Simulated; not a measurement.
# AlP+ (quartet): PBE, r2SCAN, PBE0, B3LYP, wB97M-V, B2PLYP, RPA-PBE over vertical gaps between states, cc-pVTZ

How well do these functionals follow the top wave-function level for AlP+ (quartet) over vertical gaps between states?

Computed with an electronic-structure code, Gaussian basis. Level: cc-pVTZ, all electrons in the functionals, frozen cores in the correlation of double hybrids and RPA.

The runs, in order: PBE, r2SCAN, PBE0, B3LYP, wB97M-V, B2PLYP, RPA-PBE, at charge 1, quartet; charge 1, doublet; charge 1, sextet.

15 further runs of the same task are left out: 7 for a known fault of the program, 1 that didn't finish, 7 set aside as unsound or not needed.

## Step 1: The system

The geometry is a PBE0/def2-TZVP stationary point (not a proven minimum).

2 atoms, charge 1, spin multiplicity 4.

Atoms are counted from 1 here; the program's logs count them from 0.

Bond lengths: Al1–P2 2.460 Å.

No dispersion term is added; wB97M-V holds VV10 nonlocal correlation. B3LYP takes the VWN-RPA correlation.

The geometry shown and the zero of energy belong to the point charge 1, quartet. The yardstick, UCCSDT(Q), and other wave-function levels (R restricted, U unrestricted, valence and pair active spaces) come from earlier runs.

## Step 2: PBE, charge 1, quartet

The input, in.yaml:

```yaml
crystal:
  periodic: [false, false, false]
  atoms:
    - {symbol: Al, position_ang: [0.000000, 0.000000, 0.000000]}
    - {symbol: P, position_ang: [0.000000, 0.000000, 2.459800]}
basis:
  gaussian: {orbitals: cc-pVTZ}
total_charge: 1
magnetization: {spin_polarized: true, initial_magnetization: 3}
hamiltonian: {xc: {name: PBE}}
output: {orbitals: {seedname: orbitals}}
```

Run with:

```sh
dft run in.yaml --threads 1 --pin off --events-out ev --progress --plain --max-ram 2393MiB
```

Output:

```text
Functional definition: PBE
  name "PBE"
  cite "Perdew, Burke & Ernzerhof, Phys. Rev. Lett. 77, 3865 (1996) doi:10.1103/PhysRevLett.77.3865"
  parent pbe
  parameter kappa = 0.804
  parameter beta = 0.06672455060314922
  exchange = pbe_x(kappa = kappa, mu = beta*pi^2/3)
  correlation = pbe_c(beta = beta)
538 factors; their error is unknown
mean field evaluation 1: about -15863.9265 eV, gradient 2.1e1 eV
mean field evaluation 2: about -15828.5103 eV, gradient 5.4e1 eV
mean field evaluation 4: about -15867.9975 eV, gradient 5.4e0 eV
mean field evaluation 8: about -15868.2778 eV, gradient 5.4e-2 eV
mean field evaluation 16: about -15868.2779 eV, gradient 6.8e-6 eV
mean field -15868.27785555 eV, -583.1484552865 hartree, gradient 6.8e-6 eV, S^2 3.755343; 0 other end points of the search recorded, 0 dependent functions left out
reference -15868.27788915 eV, -583.1484565211 hartree; 15, 12 occupied and 53, 56 virtual orbitals, 538 factors
Total energy: -15868.27788915 eV, -583.1484565211 hartree
```

Wall time 1.2 s (1 thread of Arm Neoverse V2, shared host).

From the report: ⟨S²⟩ of the determinant 3.755 (pure quartet: 3.75).

## Step 3: PBE, charge 1, doublet

in.yaml: that of step 2 with these lines changed.

```diff
@@ -8,3 +8,3 @@
 total_charge: 1
-magnetization: {spin_polarized: true, initial_magnetization: 3}
+magnetization: {spin_polarized: true, initial_magnetization: 1}
 hamiltonian: {xc: {name: PBE}}
```

Same command.

Output, shortened:

```text
Functional definition: PBE
  name "PBE"
  cite "Perdew, Burke & Ernzerhof, Phys. Rev. Lett. 77, 3865 (1996) doi:10.1103/PhysRevLett.77.3865"
  parent pbe
[...]
538 factors; their error is unknown
[...]
mean field -15867.94897774 eV, -583.1363692496 hartree, gradient 9.0e-6 eV, S^2 1.765609; 12 other end points of the search recorded, 0 dependent functions left out
reference -15867.94900980 eV, -583.1363704281 hartree; 14, 13 occupied and 54, 55 virtual orbitals, 538 factors
Total energy: -15867.94900980 eV, -583.1363704281 hartree
```

It took 8.5 s on 1 thread of Arm Neoverse V2, shared host.

From the report: ⟨S²⟩ of the determinant 1.766 (pure doublet: 0.75). The determinant is far from a pure spin state, so its energy mixes those of several spin states (harmless only where they are near-degenerate, as at dissociation).

From charge 1, quartet: +31.7 kJ/mol.

## Step 4: PBE, charge 1, sextet

in.yaml: that of step 3 with these lines changed.

```diff
@@ -8,3 +8,3 @@
 total_charge: 1
-magnetization: {spin_polarized: true, initial_magnetization: 1}
+magnetization: {spin_polarized: true, initial_magnetization: 5}
 hamiltonian: {xc: {name: PBE}}
```

Launched as before.

Output:

```text
Functional definition: PBE
  name "PBE"
  cite "Perdew, Burke & Ernzerhof, Phys. Rev. Lett. 77, 3865 (1996) doi:10.1103/PhysRevLett.77.3865"
  parent pbe
  parameter kappa = 0.804
  parameter beta = 0.06672455060314922
  exchange = pbe_x(kappa = kappa, mu = beta*pi^2/3)
  correlation = pbe_c(beta = beta)
538 factors; their error is unknown
mean field evaluation 1: about -15862.0253 eV, gradient 1.4e1 eV
mean field evaluation 2: about -15861.3518 eV, gradient 1.6e1 eV
mean field evaluation 4: about -15863.5362 eV, gradient 1.3e0 eV
mean field evaluation 8: about -15863.5349 eV, gradient 3.4e-2 eV
mean field evaluation 16: about -15863.5176 eV, gradient 1.4e0 eV
mean field -15863.53492141 eV, -582.9741556715 hartree, gradient 2.1e-5 eV, S^2 8.750405; 1 other end points of the search recorded, 0 dependent functions left out
reference -15863.53495625 eV, -582.9741569520 hartree; 16, 11 occupied and 52, 57 virtual orbitals, 538 factors
Total energy: -15863.53495625 eV, -582.9741569520 hartree
```

Wall time 1.9 s (1 thread of Arm Neoverse V2, shared host).

From the report: ⟨S²⟩ of the determinant 8.750 (pure sextet: 8.75).

From charge 1, quartet: +457.6 kJ/mol.

## Step 5: r2SCAN, charge 1, quartet

The input, in.yaml:

```yaml
crystal:
  periodic: [false, false, false]
  atoms:
    - {symbol: Al, position_ang: [0.000000, 0.000000, 0.000000]}
    - {symbol: P, position_ang: [0.000000, 0.000000, 2.459800]}
basis:
  gaussian: {orbitals: cc-pVTZ}
total_charge: 1
magnetization: {spin_polarized: true, initial_magnetization: 3}
hamiltonian: {xc: {name: r2SCAN}}
```

The command is unchanged.

Output:

```text
Functional definition: r2SCAN
  name "r2SCAN"
  cite "Furness, Kaplan, Ning, Perdew & Sun, J. Phys. Chem. Lett. 11, 8208 (2020) doi:10.1021/acs.jpclett.0c02405"
  cite "Furness, Kaplan, Ning, Perdew & Sun, J. Phys. Chem. Lett. 11, 9248 (2020) doi:10.1021/acs.jpclett.0c03077"
  parent r2scan
  parameter k0 = 0.174
  parameter k1 = 0.065
  parameter a1 = 4.9479
  exchange = r2scan_x(k0 = k0, k1 = k1, a1 = a1)
  correlation = r2scan_c
538 factors; their error is unknown
mean field evaluation 1: about -15870.9885 eV, gradient 1.9e1 eV
mean field evaluation 2: about -15842.9361 eV, gradient 4.9e1 eV
mean field evaluation 4: about -15874.5727 eV, gradient 3.8e0 eV
mean field evaluation 8: about -15874.7053 eV, gradient 8.6e-2 eV
mean field evaluation 16: about -15874.7053 eV, gradient 2.1e-5 eV
mean field -15874.70529729 eV, -583.3846594136 hartree, gradient 2.1e-5 eV, S^2 3.764173; 0 other end points of the search recorded, 0 dependent functions left out
reference -15874.70531069 eV, -583.3846599060 hartree; 15, 12 occupied and 53, 56 virtual orbitals, 538 factors
Total energy: -15874.70531069 eV, -583.3846599060 hartree
```

It took 3.7 s on 1 thread of Arm Neoverse V2, shared host.

From the report: ⟨S²⟩ of the determinant 3.764 (pure quartet: 3.75).

## Step 6: r2SCAN, charge 1, doublet

in.yaml: that of step 5 with these lines changed.

```diff
@@ -8,3 +8,4 @@
 total_charge: 1
-magnetization: {spin_polarized: true, initial_magnetization: 3}
+magnetization: {spin_polarized: true, initial_magnetization: 1}
 hamiltonian: {xc: {name: r2SCAN}}
+output: {forces: true}
```

Launched as before.

Output, shortened:

```text
Functional definition: r2SCAN
  name "r2SCAN"
  cite "Furness, Kaplan, Ning, Perdew & Sun, J. Phys. Chem. Lett. 11, 8208 (2020) doi:10.1021/acs.jpclett.0c02405"
  cite "Furness, Kaplan, Ning, Perdew & Sun, J. Phys. Chem. Lett. 11, 9248 (2020) doi:10.1021/acs.jpclett.0c03077"
  parent r2scan
[...]
538 factors; their error is unknown
[...]
mean field -15874.40578118 eV, -583.3736523998 hartree, gradient 9.8e-6 eV, S^2 1.786432; 7 other end points of the search recorded, 0 dependent functions left out
[...]
reference -15874.40579491 eV, -583.3736529043 hartree; 14, 13 occupied and 54, 55 virtual orbitals, 538 factors
Total energy: -15874.40579491 eV, -583.3736529043 hartree
Atom 0 at     0.000000     0.000000     0.000000 Å, force    -0.000000     0.000000     0.465346 eV/Å
Atom 1 at     0.000000     0.000000     2.459800 Å, force    -0.000000    -0.000000    -0.465346 eV/Å
Dipole moment:    -0.000000    -0.000000    -0.706451 e Å
```

It took 19 s on 1 thread of Arm Neoverse V2, shared host.

From the report: ⟨S²⟩ of the determinant 1.786 (pure doublet: 0.75). The determinant is far from a pure spin state, so its energy mixes those of several spin states (harmless only where they are near-degenerate, as at dissociation).

From charge 1, quartet: +28.9 kJ/mol.

## Step 7: r2SCAN, charge 1, sextet

in.yaml: that of step 6 with these lines changed.

```diff
@@ -8,3 +8,3 @@
 total_charge: 1
-magnetization: {spin_polarized: true, initial_magnetization: 1}
+magnetization: {spin_polarized: true, initial_magnetization: 5}
 hamiltonian: {xc: {name: r2SCAN}}
```

Launched as before.

Output, shortened:

```text
Functional definition: r2SCAN
  name "r2SCAN"
  cite "Furness, Kaplan, Ning, Perdew & Sun, J. Phys. Chem. Lett. 11, 8208 (2020) doi:10.1021/acs.jpclett.0c02405"
  cite "Furness, Kaplan, Ning, Perdew & Sun, J. Phys. Chem. Lett. 11, 9248 (2020) doi:10.1021/acs.jpclett.0c03077"
  parent r2scan
[...]
538 factors; their error is unknown
[...]
mean field -15870.38238585 eV, -583.2257953486 hartree, gradient 8.8e-5 eV, S^2 8.750836; 1 other end points of the search recorded, 0 dependent functions left out
[...]
reference -15870.38239921 eV, -583.2257958393 hartree; 16, 11 occupied and 52, 57 virtual orbitals, 538 factors
Total energy: -15870.38239921 eV, -583.2257958393 hartree
Atom 0 at     0.000000     0.000000     0.000000 Å, force    -0.000000     0.000000    -0.955400 eV/Å
Atom 1 at     0.000000     0.000000     2.459800 Å, force    -0.000000     0.000000     0.955400 eV/Å
Dipole moment:    -0.000000    -0.000000    -0.194079 e Å
```

Wall time 5.5 s (1 thread of Arm Neoverse V2, shared host).

From the report: ⟨S²⟩ of the determinant 8.751 (pure sextet: 8.75).

From charge 1, quartet: +417.1 kJ/mol.

## Step 8: PBE0, charge 1, quartet

in.yaml: that of step 7 with these lines changed.

```diff
@@ -8,4 +8,4 @@
 total_charge: 1
-magnetization: {spin_polarized: true, initial_magnetization: 5}
-hamiltonian: {xc: {name: r2SCAN}}
-output: {forces: true}
+magnetization: {spin_polarized: true, initial_magnetization: 3}
+hamiltonian: {xc: {name: PBE0}}
+output: {orbitals: {seedname: orbitals}}
```

Same command.

Output:

```text
Functional definition: PBE0
  name "PBE0"
  cite "Adamo & Barone, J. Chem. Phys. 110, 6158 (1999) doi:10.1063/1.478522"
  cite "Perdew, Burke & Ernzerhof, Phys. Rev. Lett. 77, 3865 (1996) doi:10.1103/PhysRevLett.77.3865"
  parent pbe
  parameter a = 0.25
  parameter kappa = 0.804
  parameter beta = 0.06672455060314922
  exchange = (1 - a)*pbe_x(kappa = kappa, mu = beta*pi^2/3) + a*exact_x
  correlation = pbe_c(beta = beta)
569 factors; their error is unknown
mean field evaluation 1: about -15866.5644 eV, gradient 1.7e1 eV
mean field evaluation 2: about -15859.0441 eV, gradient 3.2e1 eV
mean field evaluation 4: about -15869.5153 eV, gradient 1.7e0 eV
mean field evaluation 8: about -15869.6492 eV, gradient 3.5e-2 eV
mean field evaluation 16: about -15869.6492 eV, gradient 2.4e-5 eV
mean field -15869.64922396 eV, -583.1988521458 hartree, gradient 2.4e-5 eV, S^2 3.761503; 0 other end points of the search recorded, 0 dependent functions left out
reference -15869.64924908 eV, -583.1988530690 hartree; 15, 12 occupied and 53, 56 virtual orbitals, 569 factors
Total energy: -15869.64924908 eV, -583.1988530690 hartree
```

It took 1.4 s on 1 thread of Arm Neoverse V2, shared host.

From the report: ⟨S²⟩ of the determinant 3.762 (pure quartet: 3.75).

## Step 9: PBE0, charge 1, doublet

in.yaml: that of step 8 with these lines changed.

```diff
@@ -8,4 +8,4 @@
 total_charge: 1
-magnetization: {spin_polarized: true, initial_magnetization: 3}
+magnetization: {spin_polarized: true, initial_magnetization: 1}
 hamiltonian: {xc: {name: PBE0}}
-output: {orbitals: {seedname: orbitals}}
+output: {forces: true, orbitals: {seedname: orbitals}}
```

Same command.

Output, shortened:

```text
Functional definition: PBE0
  name "PBE0"
  cite "Adamo & Barone, J. Chem. Phys. 110, 6158 (1999) doi:10.1063/1.478522"
  cite "Perdew, Burke & Ernzerhof, Phys. Rev. Lett. 77, 3865 (1996) doi:10.1103/PhysRevLett.77.3865"
  parent pbe
[...]
569 factors; their error is unknown
[...]
mean field -15869.33035648 eV, -583.1871339821 hartree, gradient 1.2e-5 eV, S^2 1.777448; 5 other end points of the search recorded, 0 dependent functions left out
[...]
reference -15869.33038071 eV, -583.1871348726 hartree; 14, 13 occupied and 54, 55 virtual orbitals, 569 factors
Total energy: -15869.33038071 eV, -583.1871348726 hartree
Atom 0 at     0.000000     0.000000     0.000000 Å, force     0.000000    -0.000000     0.370597 eV/Å
Atom 1 at     0.000000     0.000000     2.459800 Å, force     0.000000     0.000000    -0.370597 eV/Å
Dipole moment:    -0.000000    -0.000000    -0.700903 e Å
```

Wall time 8.5 s (1 thread of Arm Neoverse V2, shared host).

From the report: ⟨S²⟩ of the determinant 1.777 (pure doublet: 0.75). The determinant is far from a pure spin state, so its energy mixes those of several spin states (harmless only where they are near-degenerate, as at dissociation).

From charge 1, quartet: +30.8 kJ/mol.

The fields below are evaluated on a grid from the run's orbitals.

Frontier orbitals at PBE0/cc-pVTZ (alpha spin), with the share of their density that lies nearest to each atom:

| orbital | energy (eV) | lies on |
| --- | --- | --- |
| HOMO | -13.29 | P2 91 %; Al1 9 % |
| LUMO | -9.86 | Al1 56 %; P2 44 % |

ELF in a plane through or near 2 of the atoms.

Ten even steps from '0' (0.00) to '9' (0.99):
```
0000000000000000000000000000
0000000000000000000000000000
0000134432110001122211000000
0002578775321112345443210000
0014789886432223456654310000
0048999987554445677776531000
0279999852245666788888763100
0499998410015777633688875200
0699994237623787223178986300
1799992167842787278247987310
1799991175752786277347987310
0699993147623787234178986300
0499997411115777633688875200
0279999853345666778888763100
0048999986554445677776531000
0014799886432223456654310000
0002578775321112345443210000
0000134432110001122211000000
0000000000000000000000000000
0000000000000000000000000000
```
The map spans 7.7 Å across and 5.2 Å up, centred on the molecule. Atoms in the plane (x, y in Å): Al1 (-1.2, 0.0), P2 (1.2, 0.0).

log10 of the density (e/Å³) in the same plane.

Ten even steps from '0' (-4.0) to '9' (1.7):
```
0000111111111112222111110000
0001122222222222222222211000
0111223333333333333333221100
0122333334433344444443322110
1122334444444444444444332210
1223344444444455555554433211
1233445555555555666655543221
1234455566655556666666543321
2234455678876666788766554321
2334555689976666799866554321
2334556689976666799866554321
2234455678876666788766554321
1234455566655566666666543321
1233445555555555666655543221
1223344444444445555554433211
1122334444444444444444332210
0122333334433344444443322110
0111223333333333333333221100
0001122222222222222222211000
0000111111111111222111100000
```
The map spans 7.7 Å across and 5.2 Å up, centred on the molecule. Atoms in the plane (x, y in Å): Al1 (-1.2, 0.0), P2 (1.2, 0.0).

On the surface of density 0.002 e/bohr³ the electrostatic potential runs from 4.75 V near P2 to 7.74 V near Al1.

The spin density lies nearest to P2 71 %; Al1 29 % (beta excess).

## Step 10: PBE0, charge 1, sextet

in.yaml: that of step 9 with these lines changed.

```diff
@@ -8,3 +8,3 @@
 total_charge: 1
-magnetization: {spin_polarized: true, initial_magnetization: 1}
+magnetization: {spin_polarized: true, initial_magnetization: 5}
 hamiltonian: {xc: {name: PBE0}}
```

Same command.

Output, shortened:

```text
Functional definition: PBE0
  name "PBE0"
  cite "Adamo & Barone, J. Chem. Phys. 110, 6158 (1999) doi:10.1063/1.478522"
  cite "Perdew, Burke & Ernzerhof, Phys. Rev. Lett. 77, 3865 (1996) doi:10.1103/PhysRevLett.77.3865"
  parent pbe
[...]
569 factors; their error is unknown
[...]
mean field -15865.08967281 eV, -583.0312917318 hartree, gradient 7.7e-6 eV, S^2 8.750467; 0 other end points of the search recorded, 0 dependent functions left out
[...]
reference -15865.08969904 eV, -583.0312926956 hartree; 16, 11 occupied and 52, 57 virtual orbitals, 569 factors
Total energy: -15865.08969904 eV, -583.0312926956 hartree
Atom 0 at     0.000000     0.000000     0.000000 Å, force     0.000000    -0.000000    -0.958177 eV/Å
Atom 1 at     0.000000     0.000000     2.459800 Å, force     0.000000     0.000000     0.958177 eV/Å
Dipole moment:    -0.000000    -0.000000    -0.201414 e Å
```

Run time: 1.7 s. Hardware: 1 thread of Arm Neoverse V2, shared host.

From the report: ⟨S²⟩ of the determinant 8.750 (pure sextet: 8.75).

From charge 1, quartet: +439.9 kJ/mol.

## Step 11: B3LYP, charge 1, quartet

The input, in.yaml:

```yaml
crystal:
  periodic: [false, false, false]
  atoms:
    - {symbol: Al, position_ang: [0.000000, 0.000000, 0.000000]}
    - {symbol: P, position_ang: [0.000000, 0.000000, 2.459800]}
basis:
  gaussian: {orbitals: cc-pVTZ}
total_charge: 1
magnetization: {spin_polarized: true, initial_magnetization: 3}
hamiltonian: {xc: {name: B3LYP}}
```

The command is unchanged.

Output, shortened:

```text
Functional definition: B3LYP
  name "B3LYP"
  cite "Stephens, Devlin, Chabalowski & Frisch, J. Phys. Chem. 98, 11623 (1994) doi:10.1021/j100096a001"
  cite "Becke, Phys. Rev. A 38, 3098 (1988) doi:10.1103/PhysRevA.38.3098"
  cite "Lee, Yang & Parr, Phys. Rev. B 37, 785 (1988) doi:10.1103/PhysRevB.37.785"
  cite "Vosko, Wilk & Nusair, Can. J. Phys. 58, 1200 (1980) doi:10.1139/p80-159"
[...]
553 factors; their error is unknown
[...]
mean field -15877.29013820 eV, -583.4796505651 hartree, gradient 1.6e-5 eV, S^2 3.757841; 0 other end points of the search recorded, 0 dependent functions left out
reference -15877.29032375 eV, -583.4796573841 hartree; 15, 12 occupied and 53, 56 virtual orbitals, 553 factors
Total energy: -15877.29032375 eV, -583.4796573841 hartree
```

Run time: 1.4 s. Hardware: 1 thread of Arm Neoverse V2, shared host.

From the report: ⟨S²⟩ of the determinant 3.758 (pure quartet: 3.75).

## Step 12: B3LYP, charge 1, doublet

in.yaml: that of step 11 with these lines changed.

```diff
@@ -8,3 +8,3 @@
 total_charge: 1
-magnetization: {spin_polarized: true, initial_magnetization: 3}
+magnetization: {spin_polarized: true, initial_magnetization: 1}
 hamiltonian: {xc: {name: B3LYP}}
```

Launched as before.

Output, shortened:

```text
Functional definition: B3LYP
  name "B3LYP"
  cite "Stephens, Devlin, Chabalowski & Frisch, J. Phys. Chem. 98, 11623 (1994) doi:10.1021/j100096a001"
  cite "Becke, Phys. Rev. A 38, 3098 (1988) doi:10.1103/PhysRevA.38.3098"
  cite "Lee, Yang & Parr, Phys. Rev. B 37, 785 (1988) doi:10.1103/PhysRevB.37.785"
  cite "Vosko, Wilk & Nusair, Can. J. Phys. 58, 1200 (1980) doi:10.1139/p80-159"
[...]
553 factors; their error is unknown
[...]
mean field -15876.99066161 eV, -583.4686450033 hartree, gradient 1.2e-5 eV, S^2 1.768855; 5 other end points of the search recorded, 0 dependent functions left out
reference -15876.99084702 eV, -583.4686518172 hartree; 14, 13 occupied and 54, 55 virtual orbitals, 553 factors
Total energy: -15876.99084702 eV, -583.4686518172 hartree
```

Run time: 9 s. Hardware: 1 thread of Arm Neoverse V2, shared host.

From the report: ⟨S²⟩ of the determinant 1.769 (pure doublet: 0.75). The determinant is far from a pure spin state, so its energy mixes those of several spin states (harmless only where they are near-degenerate, as at dissociation).

From charge 1, quartet: +28.9 kJ/mol.

## Step 13: B3LYP, charge 1, sextet

in.yaml: that of step 12 with these lines changed.

```diff
@@ -8,3 +8,3 @@
 total_charge: 1
-magnetization: {spin_polarized: true, initial_magnetization: 1}
+magnetization: {spin_polarized: true, initial_magnetization: 5}
 hamiltonian: {xc: {name: B3LYP}}
```

Launched as before.

Output, shortened:

```text
Functional definition: B3LYP
  name "B3LYP"
  cite "Stephens, Devlin, Chabalowski & Frisch, J. Phys. Chem. 98, 11623 (1994) doi:10.1021/j100096a001"
  cite "Becke, Phys. Rev. A 38, 3098 (1988) doi:10.1103/PhysRevA.38.3098"
  cite "Lee, Yang & Parr, Phys. Rev. B 37, 785 (1988) doi:10.1103/PhysRevB.37.785"
  cite "Vosko, Wilk & Nusair, Can. J. Phys. 58, 1200 (1980) doi:10.1139/p80-159"
[...]
553 factors; their error is unknown
[...]
mean field -15872.37220679 eV, -583.2989199192 hartree, gradient 3.1e-5 eV, S^2 8.750578; 1 other end points of the search recorded, 0 dependent functions left out
reference -15872.37239237 eV, -583.2989267391 hartree; 16, 11 occupied and 52, 57 virtual orbitals, 553 factors
Total energy: -15872.37239237 eV, -583.2989267391 hartree
```

Wall time 2.4 s (1 thread of Arm Neoverse V2, shared host).

From the report: ⟨S²⟩ of the determinant 8.751 (pure sextet: 8.75).

From charge 1, quartet: +474.5 kJ/mol.

## Step 14: wB97M-V, charge 1, quartet

in.yaml: that of step 13 with these lines changed.

```diff
@@ -8,3 +8,4 @@
 total_charge: 1
-magnetization: {spin_polarized: true, initial_magnetization: 5}
-hamiltonian: {xc: {name: B3LYP}}
+magnetization: {spin_polarized: true, initial_magnetization: 3}
+hamiltonian: {xc: {name: wB97M-V}}
+output: {orbitals: {seedname: orbitals}}
```

Launched as before.

Output, shortened:

```text
Functional definition: wB97M-V
  name "wB97M-V"
  cite "Mardirossian & Head-Gordon, J. Chem. Phys. 144, 214110 (2016) doi:10.1063/1.4952647"
  cite "Becke, J. Chem. Phys. 107, 8554 (1997) doi:10.1063/1.475007"
  cite "Vydrov & Van Voorhis, J. Chem. Phys. 133, 244103 (2010) doi:10.1063/1.3521275"
  # Of w^i u^j: cxij and so on, Table III.
[...]
  gx(w, u) = 1 - cx + cx01*u + cx10*w
  gss(w, u) = css00 + css04*u^4 + css10*w + css20*w^2 + css43*w^4*u^3
  gos(w, u) = cos00 + cos10*w + (cos20 + cos21*u)*w^2 + (cos60 + cos61*u)*w^6
[...]
      + integral(e_c_pw_mod_opposite_spin*gos(b97_w_opposite, b97_u_opposite)) + vv10(b, c)
538 factors; their error is unknown
108 factors; integrals over basis functions are off by at most 8.3e-5 eV
[...]
mean field -15875.43574209 eV, -583.4115027650 hartree, gradient 5.8e-5 eV, S^2 3.758813; 0 other end points of the search recorded, 0 dependent functions left out
reference -15875.43577615 eV, -583.4115040167 hartree; 15, 12 occupied and 53, 56 virtual orbitals, 538 factors
Total energy: -15875.43577615 eV, -583.4115040167 hartree
```

Run time: 6 s. Hardware: 1 thread of Arm Neoverse V2, shared host.

From the report: ⟨S²⟩ of the determinant 3.759 (pure quartet: 3.75).

(Continued in part 2 of 2.)
